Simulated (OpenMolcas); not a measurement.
# CHCl3 (chloroform) at M06-HF/3-21G

Aim: the vertical electron affinity of CHCl3 (chloroform) at M06-HF/3-21G, from 2 runs. 

The calculation is run with OpenMolcas 26.06.

3 further runs of the same task are left out: 2 that didn't finish, 1 set aside as unsound or not needed.

**Measured values to compare with.**

NIST CCCBDB quotes, for the gas: dipole moment 1.01 D.

The runs below are set against these values where they give the same quantity.

## Step 1: The structure to begin with

CHCl3 has 5 atoms, charge 0, and is taken as a singlet. As SMILES, `ClC(Cl)Cl`. Geometry: relaxed at PBE0-D4/def2-TZVP.

Bond lengths: Cl1–C2 1.759 Å, C2–Cl3 1.759 Å, C2–Cl4 1.759 Å, C2–H5 1.085 Å. Angles: Cl1–C2–Cl3 111.2°, Cl1–C2–Cl4 111.2°, Cl3–C2–Cl4 111.1°, Cl1–C2–H5 107.7°, Cl3–C2–H5 107.7°, Cl4–C2–H5 107.7°.

## Step 2: Energy and gradient at M06-HF/3-21G

Input file job.input:

```
>>> EXPORT MOLCAS_PRINT=2

&GATEWAY
 BasLib=$CurrDir
 Coord
 5
 bohr
 Cl    -1.26891330     0.74304031     2.92004260
 C      0.09467528     0.16423610    -0.05569023
 Cl     2.33165748    -2.28932761     0.10659945
 Cl    -2.23458225    -0.48528167    -2.33670304
 H      1.07714389     1.86733287    -0.63428657
 Basis=3-21G
 Group=NoSym

&SEWARD

&SCF
 KSDFT=M06HF
 PrOrbitals=1 1

&ALASKA
```

The basis set 3-21G is read from a file made from the Basis Set Exchange's data (not shown).

Started as:

```bash
$ export MOLCAS_MEM=1860
$ pymolcas job.input > job.log
```

What it wrote:

```text
--- Start Module: gateway ---
[...]
--- Stop Module: gateway /rc=_RC_ALL_IS_WELL_ ---
[...]
      Basis functions           50
[...]
--- Start Module: scf ---
[...]
       Convergence after  10 Iterations
[...]
::    Total KS-DFT energy                           -1412.3253243812
[...]
      Total spin, S                                     0.0000000000
[...]
      Total electronic charge=   58.000000
      Total            charge=   -0.000000
[...]
      Dipole Moment (debye):
      Origin of the operator (angstrom)=   -0.1739   -0.3015    0.1024
                   X=  6.9249E-01               Y=  1.1991E+00               Z= -4.0651E-01           Total=  1.4432E+00
      Quadrupole Moment (debye*angstrom):
[...]
--- Stop Module: scf /rc=_RC_ALL_IS_WELL_ ---
[...]
--- Start Module: alaska ---
[...]
 *              Molecular gradients               *
 **************************************************
  Irreducible representation: a
 ------------------------------------------------------------------------------------------
                              X                       Y                       Z
 ------------------------------------------------------------------------------------------
  CL1               1.58132983250017E-02   -6.56935900467381E-03   -3.44599228072830E-02
  C2               -1.93873780424609E-02   -3.33305790232004E-02    1.11335168341468E-02
  CL3              -2.56193788183197E-02    2.84931263705239E-02   -2.25835748125475E-03
  CL4               2.71994266356721E-02    7.74624635051357E-03    2.67594898862775E-02
  H5                1.99403190007752E-03    3.66056530684489E-03   -1.17472643191907E-03
 ------------------------------------------------------------------------------------------
--- Stop Module: alaska /rc=_RC_ALL_IS_WELL_ ---
[...]
```

Wall time 5.4 s (1 thread of Arm Neoverse V1, shared host); peak memory 0.38 GiB.

## Step 3: The doublet anion at the same level

Input file job.inp:

```
>>> EXPORT MOLCAS_PRINT=2
&gateway
baslib=$CurrDir
coord
5
bohr
Cl    -1.26891330     0.74304031     2.92004260
C      0.09467528     0.16423610    -0.05569023
Cl     2.33165748    -2.28932761     0.10659945
Cl    -2.23458225    -0.48528167    -2.33670304
H      1.07714389     1.86733287    -0.63428657
basis=3-21G
group=NoSym
&seward
&scf
uhf
charge=-1
spin=2
ksdft=M06HF
prorbitals=1 1
&alaska
```

The basis set 3-21G is read from a file made from the Basis Set Exchange's data (not shown).

Started as:

```bash
$ export MOLCAS_MEM=1860
$ pymolcas job.inp > job.log
```

What it wrote:

```text
--- Start Module: gateway ---
[...]
--- Stop Module: gateway /rc=_RC_ALL_IS_WELL_ ---
[...]
      Basis functions           50
[...]
--- Start Module: scf ---
[...]
       Convergence after  15 Iterations
[...]
::    Total KS-DFT energy                           -1412.2723608176
[...]
      Total spin, S                                     0.5034286538
[...]
      Total electronic charge=   59.000000
      Total            charge=   -1.000000
[...]
      Dipole Moment (debye):
      Origin of the operator (angstrom)=   -0.1739   -0.3015    0.1024
                   X=  8.3760E-01               Y=  1.4526E+00               Z= -4.8963E-01           Total=  1.7468E+00
      Center of Charge (angstrom)
[...]
--- Stop Module: scf /rc=_RC_ALL_IS_WELL_ ---
[...]
--- Start Module: alaska ---
[...]
 *              Molecular gradients               *
 **************************************************
  Irreducible representation: a
 ------------------------------------------------------------------------------------------
                              X                       Y                       Z
 ------------------------------------------------------------------------------------------
  CL1              -2.07353318793224E-03   -1.92314457789875E-02   -1.15033984218282E-02
  C2               -6.30010067617364E-02   -1.09565610072501E-01    3.68967831896829E-02
  CL3              -2.22410663555355E-02   -2.58297979950051E-03    4.19396849350501E-03
  CL4               3.71406184743428E-03   -1.35034585533347E-02    1.95200513447098E-02
  H5                8.36015444577343E-02    1.44883494204314E-01   -4.91074046060263E-02
 ------------------------------------------------------------------------------------------
--- Stop Module: alaska /rc=_RC_ALL_IS_WELL_ ---
[...]
```

Run time: 7.5 s. Hardware: 1 thread of Arm Neoverse V1, shared host; peak memory 0.38 GiB.

## Step 4: Summary of results

At M06-HF/3-21G:

| quantity | value |
| --- | --- |
| singlet CHCl3: total energy | -1412.32532 Eh |
| singlet CHCl3: dipole moment | 1.44 D |
| singlet CHCl3: HOMO energy | -12.78 eV |
| singlet CHCl3: LUMO energy | 2.18 eV |
| singlet CHCl3: HOMO–LUMO gap | 14.96 eV |
| singlet CHCl3: largest force on an atom | 2.064 eV/Å |
| doublet anion: total energy | -1412.27236 Eh |
| doublet anion: HOMO energy (highest over α and β) | 0.80 eV |
| doublet anion: LUMO energy (lowest over α and β) | 9.07 eV |
| doublet anion: ⟨S²⟩ | 0.757 |
| vertical electron affinity (to the doublet anion) | -1.441 eV |

In words: This program's gradients are faulty for this kind of reference, so any forces in the log (doublet anion) can't be trusted; the energy can. The anion lies 1.44 eV (33 kcal/mol) above the neutral: the electron isn't bound at this level, and such a value depends on the basis. Without diffuse functions anions come out too high. The largest force (singlet CHCl3) is 2.06 eV/Å: the shape isn't a stationary point for this species at this level. At M06-HF/3-21G: Experiment gives 1.01 D for the dipole moment (NIST CCCBDB), so the computed value is 0.43 D (43 %) too high. Mulliken charges (doublet anion) run from -0.78 on C2 to +0.26 on H5. The HOMO (doublet anion) lies at positive energy, 0.80 eV; only total energies tell whether the electron is bound.
